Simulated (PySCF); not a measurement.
**Computed and reference excited states of tolan (`C(#CC1=CC=CC=C1)C1=CC=CC=C1`)**

Published values to compare with (the computed states carry no symmetry labels, so the two lists aren't matched line by line):

```csv
state,E (eV),f,kind of transition,source
3B1u(π→π*),3.26,,vertical absorption,[1]
3Ag(π→π*),4.06,,vertical absorption,[1]
1B2u(π→π*),4.72,,vertical absorption,[1]
1B3g(π→π*),4.75,,vertical absorption,[1]
1B1u(π→π*),4.80,,vertical absorption,[1]
1Au(π→π*),5.55,,vertical absorption,[1]
1B3u(Ryd),5.60,,vertical absorption,[1]
```

[1] computed, theoretical best estimate (aug-cc-pVTZ), gas; Knysh, Lipparini, Blondel, Duchemin, Blase, Loos, Jacquemin, reference CC3 energies for organic chromophores (2024), arXiv:2407.09060

Species: tolan, C₁₄H₁₀.
SMILES: `C(#CC1=CC=CC=C1)C1=CC=CC=C1`

Computed, not measured: PySCF 2.14.0, density-fitted response routines, TDDFT PBE0/def2-SVPD, vertical, gas phase, core orbitals frozen in the response. Geometry: PBE0-D3(BJ)/def2-SVP; no solvent, vibrations or thermal averaging.

Computed singlets: 4.20 eV (f 0.951); 4.78 eV (f 0.000); 4.80 eV (f 0.000); 4.80 eV (f 0.000); 5.42 eV (f 0.000); 5.52 eV (f 0.144); 5.52 eV (f 0.002); 5.86 eV (f 0.000); 6.03 eV (f 0.002); 6.08 eV (f 0.000). Computed triplets (Tamm–Dancoff): 2.93, 3.90, 4.26, 4.27 eV.

Problem. How does the lowest computed singlet compare with the best estimate listed for the lowest singlet (vertical absorption)?

Solution. 4.20 eV against 4.72 eV for 1B2u(π→π*) [1]: a difference of -0.52 eV. Geometry and basis of the two calculations needn't be the same.

Problem. How does the lowest computed triplet compare with the best estimate listed for the lowest triplet (vertical absorption)?

Solution. 2.93 eV against 3.26 eV for 3B1u(π→π*) [1]: a difference of -0.33 eV. Geometry and basis of the two calculations needn't be the same.

Time and hardware: the TDDFT PBE0/def2-SVPD run behind this (24 atoms in its input) needed 1.8 min of wall time on 2 threads of Intel Xeon Platinum 8259CL, with a peak memory of 2 GiB. The host was shared with other jobs, which can slow a run.
